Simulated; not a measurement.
**SiH (doublet): one geometry, many settings**

What do other methods and options give for SiH (doublet) at this geometry, and how long do they take?

Computed with an electronic-structure code, Gaussian basis. Level: the settings change from run to run.

20 further runs of the same task are left out: 3 for a known fault of the program, 6 that didn't finish, 11 set aside as unsound or not needed.

**1. The system**

The geometry is a PBE0/def2-TZVP stationary point (not a proven minimum) of the parent state, kept for this charge and spin.

2 atoms, charge 0, spin multiplicity 2.

Atoms are counted from 1 here; the program's logs count them from 0.

Bond lengths: Si1–H2 1.500 Å.

**2. CISD/def2-TZVP**

Input file in.yaml:

```yaml
crystal:
  periodic: [false, false, false]
  atoms:
    - {symbol: Si, position_ang: [0.000000, 0.000000, 0.000000]}
    - {symbol: H, position_ang: [0.000000, 0.000000, 1.499536]}
basis:
  gaussian: {orbitals: def2-TZVP}
magnetization: {spin_polarized: false, initial_magnetization: 1}
hamiltonian: {pseudopotentials: {relativity: scalar}}
correlation: {active_space: {ras: {orbitals: [7, 1, 35], electrons: 15, max_holes: 2, max_particles: 2}, fixed_orbitals: true}}
accuracy: high
```

Run with:

```
$ dft run in.yaml --threads 1 --pin off --events-out ev --progress --plain --max-ram 2393MiB
```

What it wrote:

```text
Functional definition: HF
  name "HF"
  cite "Fock, Z. Phys. 61, 126 (1930) doi:10.1007/BF01340294"
  parent pbe
  exchange = exact_x
  correlation = 0
549 factors; integrals over basis functions are off by at most 3.7e-9 eV
mean field evaluation 1: about -7890.2511 eV, gradient 6.4e0 eV
mean field evaluation 2: about -7890.2523 eV, gradient 6.4e0 eV
mean field evaluation 4: about -7890.5647 eV, gradient 5.4e-1 eV
mean field evaluation 8: about -7890.5651 eV, gradient 5.8e-3 eV
mean field evaluation 16: about -7890.5651 eV, gradient 4.0e-8 eV
mean field evaluation 32: about -7890.5663 eV, gradient 2.8e-1 eV
mean field -7890.56509047 eV, -289.9729186576 hartree, gradient 4.0e-8 eV, S^2 0.750000; 2 other end points of the search recorded, 0 dependent functions left out
reference -7890.56509047 eV, -289.9729186576 hartree; 8, 7 occupied and 35, 36 virtual orbitals, 549 factors
state -7895.94946434 eV, -290.1707907478 hartree
Total energy: -7895.94946434 eV, -290.1707907478 hartree
Relativity: scalar
```

Run time: 6.5 s. Hardware: 1 thread of Arm Neoverse V1, shared host.

From the report: 42,563 determinants.

**3. CCSDT(Q)/B/aug-cc-pVDZ**

Input file in.yaml:

```yaml
crystal:
  periodic: [false, false, false]
  atoms:
    - {symbol: Si, position_ang: [0.000000, 0.000000, 0.000000]}
    - {symbol: H, position_ang: [0.000000, 0.000000, 1.499536]}
basis:
  gaussian: {orbitals: aug-cc-pVDZ, point_charges: [{charge: 0.50, position_ang: [3.335, 0.830, 0.178]}]}
magnetization: {spin_polarized: true, initial_magnetization: 1}
hamiltonian: {xc: {name: B3LYP}, pseudopotentials: {relativity: none}}
correlation: {method: ccsdt_q_b, electrons: valence}
accuracy: high
output: {forces: true}
```

Same command.

What it wrote:

```text
Functional definition: B3LYP
  name "B3LYP"
  cite "Stephens, Devlin, Chabalowski & Frisch, J. Phys. Chem. 98, 11623 (1994) doi:10.1021/j100096a001"
  cite "Becke, Phys. Rev. A 38, 3098 (1988) doi:10.1103/PhysRevA.38.3098"
  cite "Lee, Yang & Parr, Phys. Rev. B 37, 785 (1988) doi:10.1103/PhysRevB.37.785"
  cite "Vosko, Wilk & Nusair, Can. J. Phys. 58, 1200 (1980) doi:10.1139/p80-159"
  parameter a0 = 0.2
  parameter ax = 0.72
  parameter ac = 0.81
  exchange = (1 - a0 - ax)*slater_x + ax*b88_x + a0*exact_x
  correlation = (1 - ac)*vwn_rpa_c + ac*lyp_c
609 factors; integrals over basis functions are off by at most 3.5e-9 eV
mean field evaluation 1: about -7891.2688 eV, gradient 6.6e0 eV
mean field evaluation 2: about -7891.2674 eV, gradient 6.6e0 eV
mean field evaluation 4: about -7891.6768 eV, gradient 4.9e-1 eV
mean field evaluation 8: about -7891.6794 eV, gradient 3.6e-3 eV
mean field evaluation 16: about -7891.6794 eV, gradient 1.9e-5 eV
mean field evaluation 32: about -7891.6124 eV, gradient 1.3e0 eV
mean field -7891.67941562 eV, -290.0138693515 hartree, gradient 9.0e-8 eV, S^2 0.754358; 4 other end points of the search recorded, 0 dependent functions left out
5 core orbitals not correlated: weight in the atoms' cores, before any rotation towards them, 1.000 or more for the frozen orbitals, at most 0.000 for the correlated occupied ones
reference -7875.83257723 eV, -289.4315087820 hartree; 3, 2 occupied and 28, 29 virtual orbitals, 609 factors
second order -1.92783784 eV of doubles, -0.07611232 eV of singles
cycle   1  -2.42664058 eV  change   -4.2e-1 eV  update   6.1e-2
cycle   2  -2.67463385 eV  change   -2.5e-1 eV  update   2.8e-2
cycle   3  -2.68767026 eV  change   -1.3e-2 eV  update   8.5e-3
cycle   4  -2.69364956 eV  change   -6.0e-3 eV  update   3.6e-3
cycle   5  -2.69267819 eV  change    9.7e-4 eV  update   1.3e-3
cycle   6  -2.69216118 eV  change    5.2e-4 eV  update   5.8e-4
cycle   7  -2.69253025 eV  change   -3.7e-4 eV  update   2.7e-4
cycle   8  -2.69262547 eV  change   -9.5e-5 eV  update   1.3e-4
cycle   9  -2.69254514 eV  change    8.0e-5 eV  update   7.4e-5
cycle  10  -2.69253949 eV  change    5.6e-6 eV  update   4.1e-5
cycle  11  -2.69256170 eV  change   -2.2e-5 eV  update   2.2e-5
cycle  12  -2.69256552 eV  change   -3.8e-6 eV  update   8.9e-6
cycle  13  -2.69256199 eV  change    3.5e-6 eV  update   4.2e-6
cycle  14  -2.69255757 eV  change    4.4e-6 eV  update   1.8e-6
cycle  15  -2.69255673 eV  change    8.4e-7 eV  update   8.6e-7
cycle  16  -2.69255704 eV  change   -3.0e-7 eV  update   4.3e-7
cycle  17  -2.69255726 eV  change   -2.3e-7 eV  update   2.1e-7
cycle  18  -2.69255725 eV  change    1.4e-8 eV  update   1.0e-7
cycle  19  -2.69255719 eV  change    5.6e-8 eV  update   5.4e-8
cycle  20  -2.69255718 eV  change    1.2e-8 eV  update   3.0e-8
cycle  21  -2.69255719 eV  change   -8.7e-9 eV  update   2.0e-8
cycle  22  -2.69255718 eV  change    1.0e-8 eV  update   1.9e-8
cycle  23  -2.69255718 eV  change    2.9e-9 eV  update   9.5e-9
cycle  24  -2.69255718 eV  change    1.5e-9 eV  update   6.1e-9
cycle  25  -2.69255718 eV  change   -1.1e-9 eV  update   3.9e-9
cycle  26  -2.69255718 eV  change  -2.8e-10 eV  update   2.8e-9
cycle  27  -2.69255718 eV  change   1.0e-10 eV  update   2.5e-9
cycle  28  -2.69255718 eV  change   2.9e-10 eV  update   2.3e-9
cycle  29  -2.69255718 eV  change  -9.3e-11 eV  update   1.8e-9
cycle  30  -2.69255718 eV  change  -2.1e-10 eV  update   1.1e-9
cycle  31  -2.69255718 eV  change   1.6e-11 eV  update  5.1e-10
perturbative correction -0.00166738 eV, -0.0000612750 hartree
the calculation of the forces begins
Total energy: -7878.52680178 eV, -289.5305197082 hartree
Atom 0 at     0.000000     0.000000     0.000000 Å, force     0.217998     0.054254    -0.638835 eV/Å
Atom 1 at     0.000000     0.000000     1.499536 Å, force    -0.037711    -0.009385     0.665414 eV/Å
Dipole moment:    -0.282022    -0.070188     0.026217 e Å
```

It took 34 s on 1 thread of Arm Neoverse V1, shared host; peak memory 0.55 GiB.

From the report: ⟨S²⟩ of the determinant 0.754 (pure doublet: 0.75); correlation -2.6942 eV; T1 0.013; largest double amplitude 0.07. The orbitals are Kohn-Sham ones, so correlation energy and T1 don't compare with those on Hartree-Fock orbitals.

**4. CCSDT(Q) on UHF/6-31G**

Input file in.yaml:

```yaml
crystal:
  periodic: [false, false, false]
  atoms:
    - {symbol: Si, position_ang: [0.000000, 0.000000, 0.000000]}
    - {symbol: H, position_ang: [0.000000, 0.000000, 1.499536]}
basis:
  gaussian: {orbitals: 6-31G}
magnetization: {spin_polarized: true, initial_magnetization: 1}
correlation: {method: ccsdt_q, electrons: outside_noble_gas}
accuracy: high
```

Same command.

What it wrote:

```text
Functional definition: HF
  name "HF"
  cite "Fock, Z. Phys. 61, 126 (1930) doi:10.1007/BF01340294"
  parent pbe
  exchange = exact_x
  correlation = 0
286 factors; integrals over basis functions are off by at most 2.8e-9 eV
mean field evaluation 1: about -7874.5623 eV, gradient 3.4e0 eV
mean field evaluation 2: about -7874.5628 eV, gradient 3.4e0 eV
mean field evaluation 4: about -7874.7419 eV, gradient 2.9e-1 eV
mean field evaluation 8: about -7874.7436 eV, gradient 9.7e-7 eV
mean field evaluation 16: about -7874.7404 eV, gradient 2.9e-1 eV
mean field evaluation 32: about -7873.9328 eV, gradient 3.6e0 eV
mean field evaluation 64: about -7872.4400 eV, gradient 1.0e0 eV
mean field evaluation 96: about -7871.4075 eV, gradient 2.0e-1 eV
mean field evaluation 128: about -7872.4742 eV, gradient 7.5e-3 eV
mean field evaluation 160: about -7871.4090 eV, gradient 3.1e-4 eV
mean field -7874.74359503 eV, -289.3914894244 hartree, gradient 2.7e-8 eV, S^2 0.753153; 7 other end points of the search recorded, 0 dependent functions left out
determinant -7874.74359503 eV, -289.3914894244 hartree, with singles and doubles -7875.94782861 eV, -289.4357441921 hartree
determinant -7872.47570633 eV, -289.3081460521 hartree, with singles and doubles -7874.01783046 eV, -289.3648180685 hartree
determinant -7872.47421591 eV, -289.3080912802 hartree, with singles and doubles -7874.31563591 eV, -289.3757622170 hartree
determinant -7871.40901387 eV, -289.2689458272 hartree, with singles and doubles -7872.61813806 eV, -289.3133803216 hartree
5 core orbitals not correlated: weight in the atoms' cores, before any rotation towards them, 1.000 or more for the frozen orbitals, at most 0.000 for the correlated occupied ones
reference -7874.74359503 eV, -289.3914894244 hartree; 3, 2 occupied and 7, 8 virtual orbitals, 286 factors
second order -0.80110845 eV of doubles, -0.00000000 eV of singles
cycle   1  -1.04940322 eV  change   -2.5e-1 eV  update   5.1e-2
cycle   2  -1.21108719 eV  change   -1.6e-1 eV  update   2.4e-2
cycle   3  -1.21605962 eV  change   -5.0e-3 eV  update   4.6e-3
cycle   4  -1.21700530 eV  change   -9.5e-4 eV  update   1.2e-3
cycle   5  -1.21640079 eV  change    6.0e-4 eV  update   4.8e-4
cycle   6  -1.21650812 eV  change   -1.1e-4 eV  update   1.7e-4
cycle   7  -1.21653380 eV  change   -2.6e-5 eV  update   3.7e-5
cycle   8  -1.21651474 eV  change    1.9e-5 eV  update   1.3e-5
cycle   9  -1.21652256 eV  change   -7.8e-6 eV  update   4.5e-6
cycle  10  -1.21652057 eV  change    2.0e-6 eV  update   2.0e-6
cycle  11  -1.21652077 eV  change   -2.1e-7 eV  update   6.5e-7
cycle  12  -1.21652099 eV  change   -2.1e-7 eV  update   2.8e-7
cycle  13  -1.21652106 eV  change   -7.6e-8 eV  update   9.8e-8
cycle  14  -1.21652099 eV  change    6.7e-8 eV  update   4.9e-8
cycle  15  -1.21652103 eV  change   -4.1e-8 eV  update   2.3e-8
cycle  16  -1.21652104 eV  change   -8.0e-9 eV  update   1.2e-8
cycle  17  -1.21652103 eV  change    1.3e-8 eV  update   3.0e-8
cycle  18  -1.21652102 eV  change    1.3e-8 eV  update   1.2e-8
cycle  19  -1.21652101 eV  change    2.7e-9 eV  update   2.6e-9
cycle  20  -1.21652101 eV  change  -7.6e-10 eV  update  9.5e-10
cycle  21  -1.21652102 eV  change   -1.1e-9 eV  update  4.6e-10
cycle  22  -1.21652102 eV  change  -5.2e-11 eV  update  1.5e-10
perturbative correction -0.00064239 eV, -0.0000236073 hartree
Total energy: -7875.96075843 eV, -289.4362193544 hartree
```

Run time: 1.4 s. Hardware: 1 thread of Arm Neoverse V1, shared host.

From the report: ⟨S²⟩ of the determinant 0.753 (pure doublet: 0.75); correlation -1.2172 eV; T1 0.009; largest double amplitude 0.08.

**5. MRCISD+Q(3,3)/6-31G**

Input file in.yaml:

```yaml
crystal:
  periodic: [false, false, false]
  atoms:
    - {symbol: Si, position_ang: [0.000000, 0.000000, 0.000000]}
    - {symbol: H, position_ang: [0.000000, 0.000000, 1.499536]}
basis:
  gaussian: {orbitals: 6-31G}
magnetization: {spin_polarized: false, initial_magnetization: 1}
correlation: {method: fic_mrcisd_q, electrons: all, active_space: {window: {electrons: 3, orbitals: 3}}}
accuracy: high
```

Same command.

What it wrote:

```text
Functional definition: HF
  name "HF"
  cite "Fock, Z. Phys. 61, 126 (1930) doi:10.1007/BF01340294"
  parent pbe
  exchange = exact_x
  correlation = 0
286 factors; integrals over basis functions are off by at most 2.8e-9 eV
mean field evaluation 1: about -7874.5345 eV, gradient 4.5e0 eV
mean field evaluation 2: about -7874.5347 eV, gradient 4.5e0 eV
mean field evaluation 4: about -7874.7231 eV, gradient 2.7e-1 eV
mean field evaluation 8: about -7874.7237 eV, gradient 1.7e-4 eV
mean field evaluation 16: about -7874.7237 eV, gradient 1.0e-4 eV
mean field -7874.72369268 eV, -289.3907580267 hartree, gradient 1.6e-8 eV, S^2 0.750000; 2 other end points of the search recorded, 0 dependent functions left out
reference -7874.72369268 eV, -289.3907580267 hartree; 8, 7 occupied and 7, 8 virtual orbitals, 286 factors
state -7875.17031301 eV, -289.4071710210 hartree
contracted CI cycle   1: correlation 0.00000000 eV, 0.0000000000 hartree, residual 6.75e0 eV
contracted CI cycle   2: correlation -0.77896800 eV, -0.0286265460 hartree, residual 2.45e0 eV
contracted CI cycle   3: correlation -0.85293160 eV, -0.0313446583 hartree, residual 6.39e-1 eV
contracted CI cycle   4: correlation -0.86219331 eV, -0.0316850198 hartree, residual 3.21e-1 eV
contracted CI cycle   5: correlation -0.86470165 eV, -0.0317771997 hartree, residual 1.84e-1 eV
contracted CI cycle   6: correlation -0.86545612 eV, -0.0318049258 hartree, residual 7.26e-2 eV
contracted CI cycle   7: correlation -0.86555887 eV, -0.0318087017 hartree, residual 2.60e-2 eV
contracted CI cycle   8: correlation -0.86556933 eV, -0.0318090861 hartree, residual 8.43e-3 eV
contracted CI cycle   9: correlation -0.86557069 eV, -0.0318091362 hartree, residual 3.05e-3 eV
contracted CI cycle  10: correlation -0.86557084 eV, -0.0318091417 hartree, residual 9.53e-4 eV
contracted CI cycle  11: correlation -0.86557086 eV, -0.0318091422 hartree, residual 2.85e-4 eV
contracted CI cycle  12: correlation -0.86557086 eV, -0.0318091423 hartree, residual 7.65e-5 eV
contracted CI cycle  13: correlation -0.86557086 eV, -0.0318091423 hartree, residual 2.49e-5 eV
contracted CI cycle  14: correlation -0.86557086 eV, -0.0318091423 hartree, residual 7.50e-6 eV
state -7875.17031301 eV, -289.4071710210 hartree; corrected -7876.06632465 eV, -289.4400988415 hartree
state -7875.06762487 eV, -289.4033973016 hartree
contracted CI cycle   1: correlation 0.00000000 eV, 0.0000000000 hartree, residual 7.55e0 eV
contracted CI cycle   2: correlation -0.90301594 eV, -0.0331852235 hartree, residual 2.21e0 eV
contracted CI cycle   3: correlation -0.95976099 eV, -0.0352705659 hartree, residual 6.50e-1 eV
contracted CI cycle   4: correlation -0.96624158 eV, -0.0355087231 hartree, residual 1.23e-1 eV
contracted CI cycle   5: correlation -0.96653622 eV, -0.0355195509 hartree, residual 3.42e-2 eV
contracted CI cycle   6: correlation -0.96656034 eV, -0.0355204374 hartree, residual 1.06e-2 eV
contracted CI cycle   7: correlation -0.96656259 eV, -0.0355205201 hartree, residual 2.93e-3 eV
contracted CI cycle   8: correlation -0.96656276 eV, -0.0355205264 hartree, residual 1.07e-3 eV
contracted CI cycle   9: correlation -0.96656279 eV, -0.0355205272 hartree, residual 4.30e-4 eV
contracted CI cycle  10: correlation -0.96656279 eV, -0.0355205273 hartree, residual 1.57e-4 eV
contracted CI cycle  11: correlation -0.96656279 eV, -0.0355205273 hartree, residual 4.08e-5 eV
contracted CI cycle  12: correlation -0.96656279 eV, -0.0355205273 hartree, residual 9.51e-6 eV
contracted CI cycle  13: correlation -0.96656279 eV, -0.0355205273 hartree, residual 2.24e-6 eV
state -7875.06762487 eV, -289.4033973016 hartree; corrected -7876.06213478 eV, -289.4399448663 hartree
state -7875.17031301 eV, -289.4071710210 hartree; corrected -7876.06632465 eV, -289.4400988415 hartree
Total energy: -7876.06632465 eV, -289.4400988415 hartree
```

Run time: 0.87 s. Hardware: 1 thread of Arm Neoverse V1, shared host.

From the report: 5 determinants; active occupations 1.97, 1.00, 0.03.

(Part 1 of 2 ends here.)
